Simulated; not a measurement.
# AlBH₂ (singlet): correlated methods under varied settings at scale of all distances = 1.762, part 2 of 3

Gaussian basis; the settings change from run to run.

### Step 8. MRCISD+Q(relaxed)(4,6)/6-31G

in.yaml

```yaml
crystal:
  periodic: [false, false, false]
  atoms:
    - {symbol: B, position_ang: [0.000000, -0.416854, 2.515021]}
    - {symbol: Al, position_ang: [0.000000, 0.204984, -1.051969]}
    - {symbol: H, position_ang: [0.000000, 0.646266, 4.336946]}
    - {symbol: H, position_ang: [0.000000, -1.662359, -3.152507]}
basis:
  gaussian: {orbitals: 6-31G}
correlation: {method: fic_mrcisd_q_relaxed, electrons: outside_noble_gas, active_space: {window: {electrons: 4, orbitals: 6}, states: [{multiplicity: 1, weights: [0.5, 0.5, 1]}], root: 1}}
```

The run is started by

```bash
dft run in.yaml --threads 1 --pin off --events-out ev --progress --plain --max-ram 2393MiB
```

The program printed:

```text
Functional definition: HF
  name "HF"
  cite "Fock, Z. Phys. 61, 126 (1930) doi:10.1007/BF01340294"
  parent pbe
  exchange = exact_x
  correlation = 0
548 factors; integrals over basis functions are off by at most 1.4e-7 eV
mean field evaluation 1: about -7272.8896 eV, gradient 1.6e1 eV
mean field evaluation 2: about -7272.8903 eV, gradient 1.6e1 eV
mean field evaluation 4: about -7275.5651 eV, gradient 1.1e0 eV
mean field evaluation 8: about -7275.5778 eV, gradient 1.1e-3 eV
mean field evaluation 16: about -7268.4057 eV, gradient 1.7e-2 eV
mean field evaluation 32: about -7268.4707 eV, gradient 2.4e-6 eV
mean field evaluation 64: about -7267.6934 eV, gradient 5.1e0 eV
mean field -7275.57783383 eV, -267.3725538294 hartree, gradient 5.5e-6 eV, S^2 0.000000; 8 other end points of the search recorded, 0 dependent functions left out; unrestricted orbitals would lower it
reference -7275.57783383 eV, -267.3725538294 hartree; 10, 10 occupied and 16, 16 virtual orbitals, 548 factors
state -7277.77433361 eV, -267.4532737076 hartree
state -7276.72882382 eV, -267.4148519316 hartree
state -7276.52221013 eV, -267.4072590184 hartree
contracted CI cycle   1: correlation -0.00000000 eV, -0.0000000000 hartree, residual 6.87e0 eV
contracted CI cycle   2: correlation -1.91415346 eV, -0.0703438424 hartree, residual 1.97e0 eV
contracted CI cycle   3: correlation -2.03796877 eV, -0.0748939710 hartree, residual 8.66e-1 eV
contracted CI cycle   4: correlation -2.05904531 eV, -0.0756685196 hartree, residual 3.80e-1 eV
contracted CI cycle   5: correlation -2.06310455 eV, -0.0758176938 hartree, residual 1.51e-1 eV
contracted CI cycle   6: correlation -2.06395379 eV, -0.0758489029 hartree, residual 7.77e-2 eV
contracted CI cycle   7: correlation -2.06420754 eV, -0.0758582279 hartree, residual 4.40e-2 eV
contracted CI cycle   8: correlation -2.06427680 eV, -0.0758607732 hartree, residual 2.23e-2 eV
contracted CI cycle   9: correlation -2.06429591 eV, -0.0758614753 hartree, residual 1.13e-2 eV
contracted CI cycle  10: correlation -2.06430055 eV, -0.0758616461 hartree, residual 5.55e-3 eV
contracted CI cycle  11: correlation -2.06430172 eV, -0.0758616890 hartree, residual 2.87e-3 eV
contracted CI cycle  12: correlation -2.06430201 eV, -0.0758616995 hartree, residual 1.50e-3 eV
contracted CI cycle  13: correlation -2.06430209 eV, -0.0758617027 hartree, residual 8.15e-4 eV
state -7277.77433361 eV, -267.4532737076 hartree; corrected -7280.06590898 eV, -267.5374875490 hartree
contracted CI cycle   1: correlation -0.00000000 eV, -0.0000000000 hartree, residual 6.70e0 eV
contracted CI cycle   2: correlation -1.83957110 eV, -0.0676029909 hartree, residual 2.02e0 eV
contracted CI cycle   3: correlation -1.97022180 eV, -0.0724043158 hartree, residual 8.49e-1 eV
contracted CI cycle   4: correlation -1.99209886 eV, -0.0732082828 hartree, residual 2.76e-1 eV
contracted CI cycle   5: correlation -1.99494486 eV, -0.0733128715 hartree, residual 1.44e-1 eV
contracted CI cycle   6: correlation -1.99593703 eV, -0.0733493328 hartree, residual 8.63e-2 eV
contracted CI cycle   7: correlation -1.99635067 eV, -0.0733645340 hartree, residual 5.25e-2 eV
contracted CI cycle   8: correlation -1.99646311 eV, -0.0733686659 hartree, residual 2.81e-2 eV
contracted CI cycle   9: correlation -1.99649575 eV, -0.0733698657 hartree, residual 1.61e-2 eV
contracted CI cycle  10: correlation -1.99650576 eV, -0.0733702335 hartree, residual 7.84e-3 eV
contracted CI cycle  11: correlation -1.99650816 eV, -0.0733703218 hartree, residual 3.88e-3 eV
contracted CI cycle  12: correlation -1.99650879 eV, -0.0733703448 hartree, residual 1.90e-3 eV
contracted CI cycle  13: correlation -1.99650892 eV, -0.0733703495 hartree, residual 9.06e-4 eV
state -7276.72882382 eV, -267.4148519316 hartree; corrected -7278.94650133 eV, -267.4963500767 hartree
contracted CI cycle   1: correlation 0.00000000 eV, 0.0000000000 hartree, residual 6.74e0 eV
contracted CI cycle   2: correlation -1.87050040 eV, -0.0687396218 hartree, residual 2.08e0 eV
contracted CI cycle   3: correlation -2.01162510 eV, -0.0739258588 hartree, residual 9.03e-1 eV
contracted CI cycle   4: correlation -2.03694989 eV, -0.0748565279 hartree, residual 3.15e-1 eV
contracted CI cycle   5: correlation -2.04084606 eV, -0.0749997094 hartree, residual 1.76e-1 eV
contracted CI cycle   6: correlation -2.04258623 eV, -0.0750636595 hartree, residual 1.33e-1 eV
contracted CI cycle   7: correlation -2.04383693 eV, -0.0751096218 hartree, residual 1.32e-1 eV
contracted CI cycle   8: correlation -2.04472041 eV, -0.0751420891 hartree, residual 1.19e-1 eV
contracted CI cycle   9: correlation -2.04591048 eV, -0.0751858234 hartree, residual 1.36e-1 eV
contracted CI cycle  10: correlation -2.04734583 eV, -0.0752385714 hartree, residual 1.48e-1 eV
contracted CI cycle  11: correlation -2.04887982 eV, -0.0752949447 hartree, residual 1.39e-1 eV
contracted CI cycle  12: correlation -2.05002742 eV, -0.0753371182 hartree, residual 1.08e-1 eV
contracted CI cycle  13: correlation -2.05056766 eV, -0.0753569717 hartree, residual 7.37e-2 eV
contracted CI cycle  14: correlation -2.05078281 eV, -0.0753648783 hartree, residual 4.63e-2 eV
contracted CI cycle  15: correlation -2.05086895 eV, -0.0753680439 hartree, residual 2.48e-2 eV
contracted CI cycle  16: correlation -2.05089051 eV, -0.0753688360 hartree, residual 1.22e-2 eV
contracted CI cycle  17: correlation -2.05089517 eV, -0.0753690072 hartree, residual 5.98e-3 eV
contracted CI cycle  18: correlation -2.05089644 eV, -0.0753690540 hartree, residual 3.65e-3 eV
contracted CI cycle  19: correlation -2.05089698 eV, -0.0753690738 hartree, residual 2.28e-3 eV
contracted CI cycle  20: correlation -2.05089721 eV, -0.0753690823 hartree, residual 1.45e-3 eV
contracted CI cycle  21: correlation -2.05089729 eV, -0.0753690854 hartree, residual 7.66e-4 eV
state -7276.52221013 eV, -267.4072590184 hartree; corrected -7278.80924150 eV, -267.4913058709 hartree
state -7277.09872629 eV, -267.4284455965 hartree
state -7276.05195676 eV, -267.3899775258 hartree
state -7275.90521898 eV, -267.3845850118 hartree
contracted CI cycle   1: correlation 0.00000000 eV, 0.0000000000 hartree, residual 7.70e0 eV
contracted CI cycle   2: correlation -2.29782867 eV, -0.0844436459 hartree, residual 2.56e0 eV
contracted CI cycle   3: correlation -2.54470581 eV, -0.0935162138 hartree, residual 1.11e0 eV
contracted CI cycle   4: correlation -2.58008511 eV, -0.0948163791 hartree, residual 5.85e-1 eV
contracted CI cycle   5: correlation -2.59163504 eV, -0.0952408312 hartree, residual 2.52e-1 eV
contracted CI cycle   6: correlation -2.59380757 eV, -0.0953206700 hartree, residual 1.08e-1 eV
contracted CI cycle   7: correlation -2.59422982 eV, -0.0953361874 hartree, residual 4.70e-2 eV
contracted CI cycle   8: correlation -2.59430586 eV, -0.0953389817 hartree, residual 2.14e-2 eV
contracted CI cycle   9: correlation -2.59432269 eV, -0.0953396004 hartree, residual 1.04e-2 eV
contracted CI cycle  10: correlation -2.59432657 eV, -0.0953397429 hartree, residual 4.79e-3 eV
contracted CI cycle  11: correlation -2.59432738 eV, -0.0953397727 hartree, residual 2.84e-3 eV
contracted CI cycle  12: correlation -2.59432769 eV, -0.0953397841 hartree, residual 1.71e-3 eV
contracted CI cycle  13: correlation -2.59432781 eV, -0.0953397887 hartree, residual 1.17e-3 eV
contracted CI cycle  14: correlation -2.59432787 eV, -0.0953397906 hartree, residual 6.81e-4 eV
state -7277.09872629 eV, -267.4284455965 hartree; corrected -7280.09570354 eV, -267.5385824789 hartree
contracted CI cycle   1: correlation -0.00000000 eV, -0.0000000000 hartree, residual 7.54e0 eV
contracted CI cycle   2: correlation -2.22648538 eV, -0.0818218286 hartree, residual 2.63e0 eV
contracted CI cycle   3: correlation -2.47470471 eV, -0.0909437207 hartree, residual 1.23e0 eV
contracted CI cycle   4: correlation -2.51949930 eV, -0.0925898913 hartree, residual 5.44e-1 eV
contracted CI cycle   5: correlation -2.53021563 eV, -0.0929837093 hartree, residual 2.52e-1 eV
contracted CI cycle   6: correlation -2.53226029 eV, -0.0930588492 hartree, residual 1.10e-1 eV
contracted CI cycle   7: correlation -2.53271790 eV, -0.0930756663 hartree, residual 4.71e-2 eV
contracted CI cycle   8: correlation -2.53280190 eV, -0.0930787530 hartree, residual 2.56e-2 eV
contracted CI cycle   9: correlation -2.53282755 eV, -0.0930796955 hartree, residual 1.44e-2 eV
contracted CI cycle  10: correlation -2.53283780 eV, -0.0930800724 hartree, residual 9.17e-3 eV
contracted CI cycle  11: correlation -2.53284168 eV, -0.0930802148 hartree, residual 6.51e-3 eV
contracted CI cycle  12: correlation -2.53284360 eV, -0.0930802855 hartree, residual 3.69e-3 eV
contracted CI cycle  13: correlation -2.53284415 eV, -0.0930803058 hartree, residual 2.00e-3 eV
contracted CI cycle  14: correlation -2.53284431 eV, -0.0930803117 hartree, residual 9.80e-4 eV
contracted CI cycle  15: correlation -2.53284435 eV, -0.0930803131 hartree, residual 5.43e-4 eV
state -7276.05195676 eV, -267.3899775258 hartree; corrected -7278.97456396 eV, -267.4973813593 hartree
contracted CI cycle   1: correlation 0.00000000 eV, 0.0000000000 hartree, residual 7.56e0 eV
contracted CI cycle   2: correlation -2.20469827 eV, -0.0810211670 hartree, residual 2.62e0 eV
contracted CI cycle   3: correlation -2.47533615 eV, -0.0909669255 hartree, residual 1.11e0 eV
contracted CI cycle   4: correlation -2.51495077 eV, -0.0924227361 hartree, residual 4.71e-1 eV
contracted CI cycle   5: correlation -2.52257592 eV, -0.0927029553 hartree, residual 2.02e-1 eV
contracted CI cycle   6: correlation -2.52411591 eV, -0.0927595490 hartree, residual 1.04e-1 eV
contracted CI cycle   7: correlation -2.52450836 eV, -0.0927739712 hartree, residual 6.30e-2 eV
contracted CI cycle   8: correlation -2.52470414 eV, -0.0927811660 hartree, residual 4.77e-2 eV
contracted CI cycle   9: correlation -2.52484173 eV, -0.0927862222 hartree, residual 4.55e-2 eV
contracted CI cycle  10: correlation -2.52501794 eV, -0.0927926976 hartree, residual 5.08e-2 eV
contracted CI cycle  11: correlation -2.52521872 eV, -0.0928000762 hartree, residual 5.43e-2 eV
contracted CI cycle  12: correlation -2.52538865 eV, -0.0928063210 hartree, residual 4.37e-2 eV
contracted CI cycle  13: correlation -2.52548881 eV, -0.0928100021 hartree, residual 3.21e-2 eV
contracted CI cycle  14: correlation -2.52553499 eV, -0.0928116989 hartree, residual 2.01e-2 eV
contracted CI cycle  15: correlation -2.52555211 eV, -0.0928123283 hartree, residual 1.25e-2 eV
contracted CI cycle  16: correlation -2.52555797 eV, -0.0928125434 hartree, residual 6.66e-3 eV
contracted CI cycle  17: correlation -2.52555980 eV, -0.0928126107 hartree, residual 3.77e-3 eV
contracted CI cycle  18: correlation -2.52556038 eV, -0.0928126320 hartree, residual 2.08e-3 eV
contracted CI cycle  19: correlation -2.52556057 eV, -0.0928126390 hartree, residual 1.53e-3 eV
contracted CI cycle  20: correlation -2.52556068 eV, -0.0928126430 hartree, residual 1.12e-3 eV
contracted CI cycle  21: correlation -2.52556073 eV, -0.0928126449 hartree, residual 5.94e-4 eV
state -7275.90521898 eV, -267.3845850118 hartree; corrected -7278.82000911 eV, -267.4917015732 hartree
state -7277.09872629 eV, -267.4284455965 hartree; corrected -7280.09570354 eV, -267.5385824789 hartree
state -7276.05195676 eV, -267.3899775258 hartree; corrected -7278.97456396 eV, -267.4973813593 hartree
state -7275.90521898 eV, -267.3845850118 hartree; corrected -7278.82000911 eV, -267.4917015732 hartree
state -7277.79046988 eV, -267.4538667044 hartree
state -7276.68567333 eV, -267.4132661803 hartree
state -7276.18165462 eV, -267.3947438342 hartree
contracted CI cycle   1: correlation 0.00000000 eV, 0.0000000000 hartree, residual 6.86e0 eV
contracted CI cycle   2: correlation -1.87832773 eV, -0.0690272710 hartree, residual 2.09e0 eV
contracted CI cycle   3: correlation -2.01552807 eV, -0.0740692905 hartree, residual 9.60e-1 eV
contracted CI cycle   4: correlation -2.04309888 eV, -0.0750824988 hartree, residual 4.37e-1 eV
contracted CI cycle   5: correlation -2.04857597 eV, -0.0752837784 hartree, residual 2.17e-1 eV
contracted CI cycle   6: correlation -2.05020558 eV, -0.0753436654 hartree, residual 1.13e-1 eV
contracted CI cycle   7: correlation -2.05063992 eV, -0.0753596271 hartree, residual 5.94e-2 eV
contracted CI cycle   8: correlation -2.05077840 eV, -0.0753647161 hartree, residual 3.79e-2 eV
contracted CI cycle   9: correlation -2.05084622 eV, -0.0753672084 hartree, residual 2.67e-2 eV
contracted CI cycle  10: correlation -2.05087245 eV, -0.0753681723 hartree, residual 1.43e-2 eV
contracted CI cycle  11: correlation -2.05087857 eV, -0.0753683975 hartree, residual 6.72e-3 eV
contracted CI cycle  12: correlation -2.05087981 eV, -0.0753684428 hartree, residual 3.40e-3 eV
contracted CI cycle  13: correlation -2.05088016 eV, -0.0753684556 hartree, residual 1.58e-3 eV
contracted CI cycle  14: correlation -2.05088024 eV, -0.0753684586 hartree, residual 8.56e-4 eV
state -7277.79046988 eV, -267.4538667044 hartree; corrected -7280.06583338 eV, -267.5374847708 hartree
contracted CI cycle   1: correlation 0.00000000 eV, 0.0000000000 hartree, residual 6.76e0 eV
contracted CI cycle   2: correlation -1.84386246 eV, -0.0677606956 hartree, residual 2.24e0 eV
contracted CI cycle   3: correlation -2.00057484 eV, -0.0735197693 hartree, residual 1.06e0 eV
contracted CI cycle   4: correlation -2.03371908 eV, -0.0747377977 hartree, residual 3.86e-1 eV
contracted CI cycle   5: correlation -2.03842508 eV, -0.0749107401 hartree, residual 2.11e-1 eV
contracted CI cycle   6: correlation -2.04011957 eV, -0.0749730114 hartree, residual 1.03e-1 eV
contracted CI cycle   7: correlation -2.04055883 eV, -0.0749891539 hartree, residual 5.69e-2 eV
contracted CI cycle   8: correlation -2.04069854 eV, -0.0749942882 hartree, residual 3.80e-2 eV
contracted CI cycle   9: correlation -2.04076358 eV, -0.0749966781 hartree, residual 2.48e-2 eV
contracted CI cycle  10: correlation -2.04078890 eV, -0.0749976086 hartree, residual 1.34e-2 eV
contracted CI cycle  11: correlation -2.04079478 eV, -0.0749978247 hartree, residual 6.53e-3 eV
contracted CI cycle  12: correlation -2.04079626 eV, -0.0749978793 hartree, residual 3.08e-3 eV
contracted CI cycle  13: correlation -2.04079661 eV, -0.0749978920 hartree, residual 1.64e-3 eV
contracted CI cycle  14: correlation -2.04079672 eV, -0.0749978961 hartree, residual 1.05e-3 eV
state -7276.68567333 eV, -267.4132661803 hartree; corrected -7278.95432799 eV, -267.4966377012 hartree
contracted CI cycle   1: correlation -0.00000000 eV, -0.0000000000 hartree, residual 6.73e0 eV
contracted CI cycle   2: correlation -1.83419563 eV, -0.0674054461 hartree, residual 2.19e0 eV
contracted CI cycle   3: correlation -1.97842343 eV, -0.0727057200 hartree, residual 1.01e0 eV
contracted CI cycle   4: correlation -2.01038777 eV, -0.0738803877 hartree, residual 4.24e-1 eV
contracted CI cycle   5: correlation -2.01592125 eV, -0.0740837397 hartree, residual 2.15e-1 eV
contracted CI cycle   6: correlation -2.01771605 eV, -0.0741496970 hartree, residual 1.08e-1 eV
contracted CI cycle   7: correlation -2.01819449 eV, -0.0741672796 hartree, residual 6.82e-2 eV
contracted CI cycle   8: correlation -2.01841184 eV, -0.0741752669 hartree, residual 4.91e-2 eV
contracted CI cycle   9: correlation -2.01854925 eV, -0.0741803166 hartree, residual 4.05e-2 eV
contracted CI cycle  10: correlation -2.01862488 eV, -0.0741830961 hartree, residual 2.88e-2 eV
contracted CI cycle  11: correlation -2.01866423 eV, -0.0741845421 hartree, residual 1.96e-2 eV
contracted CI cycle  12: correlation -2.01868938 eV, -0.0741854665 hartree, residual 2.08e-2 eV
contracted CI cycle  13: correlation -2.01871510 eV, -0.0741864114 hartree, residual 1.95e-2 eV
contracted CI cycle  14: correlation -2.01873464 eV, -0.0741871297 hartree, residual 1.45e-2 eV
contracted CI cycle  15: correlation -2.01874256 eV, -0.0741874209 hartree, residual 7.76e-3 eV
contracted CI cycle  16: correlation -2.01874514 eV, -0.0741875156 hartree, residual 4.05e-3 eV
contracted CI cycle  17: correlation -2.01874588 eV, -0.0741875429 hartree, residual 2.54e-3 eV
contracted CI cycle  18: correlation -2.01874615 eV, -0.0741875527 hartree, residual 1.50e-3 eV
contracted CI cycle  19: correlation -2.01874624 eV, -0.0741875558 hartree, residual 7.31e-4 eV
state -7276.18165462 eV, -267.3947438342 hartree; corrected -7278.42605664 eV, -267.4772240872 hartree
state -7277.09872629 eV, -267.4284455965 hartree; corrected -7280.09570354 eV, -267.5385824789 hartree
state -7276.05195676 eV, -267.3899775258 hartree; corrected -7278.97456396 eV, -267.4973813593 hartree
state -7275.90521898 eV, -267.3845850118 hartree; corrected -7278.82000911 eV, -267.4917015732 hartree
WARN: the results are in doubt because another end's mean lies 0.647 eV lower, and its corrected mean 0.020 eV higher
Total energy: -7278.97456396 eV, -267.4973813593 hartree
In doubt: another end's mean lies 0.647 eV lower, and its corrected mean 0.020 eV higher
```

Wall time 6 s (1 thread of Arm Neoverse V1, shared host).

From the report: 113 determinants; active occupations (of the averaged states) 1.93, 1.13, 0.50, 0.25, 0.12, 0.07. Mind the lines of doubt at the end of the log.

### Step 9. CCSD(T) on UHF/STO-3G

in.yaml

```yaml
crystal:
  periodic: [false, false, false]
  atoms:
    - {symbol: B, position_ang: [0.000000, -0.416854, 2.515021]}
    - {symbol: Al, position_ang: [0.000000, 0.204984, -1.051969]}
    - {symbol: H, position_ang: [0.000000, 0.646266, 4.336946]}
    - {symbol: H, position_ang: [0.000000, -1.662359, -3.152507]}
basis:
  gaussian: {orbitals: STO-3G}
magnetization: {spin_polarized: true, initial_magnetization: 0}
correlation: {method: ccsd_t, electrons: all}
```

Launched as before.

The program printed, cut to the lines that bear on the results:

```text
Functional definition: HF
  name "HF"
  cite "Fock, Z. Phys. 61, 126 (1930) doi:10.1007/BF01340294"
  parent pbe
[...]
175 factors; integrals over basis functions are off by at most 3.0e-5 eV
[...]
mean field -7183.33752302 eV, -263.9827849301 hartree, gradient 8.5e-6 eV, S^2 1.563596; 46 other end points of the search recorded, 0 dependent functions left out
[...]
determinant -7180.70154457 eV, -263.8859145086 hartree, with no singles and doubles
determinant -7180.45149201 eV, -263.8767252467 hartree, with no singles and doubles
reference -7183.33080728 eV, -263.9825381311 hartree; 10, 10 occupied and 6, 6 virtual orbitals, 175 factors
second order -1.17376341 eV of doubles, -0.00000000 eV of singles
cycle   1  -3.35107204 eV  change   -3.1e-7 eV  update   5.6e-6
perturbative correction -0.02914263 eV, -0.0010709720 hartree
Total energy: -7186.71102196 eV, -264.1067587293 hartree
```

Run time: 32 s. Hardware: 1 thread of Arm Neoverse V1, shared host.

From the report: ⟨S²⟩ of the determinant 1.510 (pure singlet: 0.00); correlation -3.3802 eV; T1 0.097; largest double amplitude 0.34. The determinant is far from a pure spin state, so its energy mixes those of several spin states (harmless only where they are near-degenerate, as at dissociation).

[end of part 2 of 3]
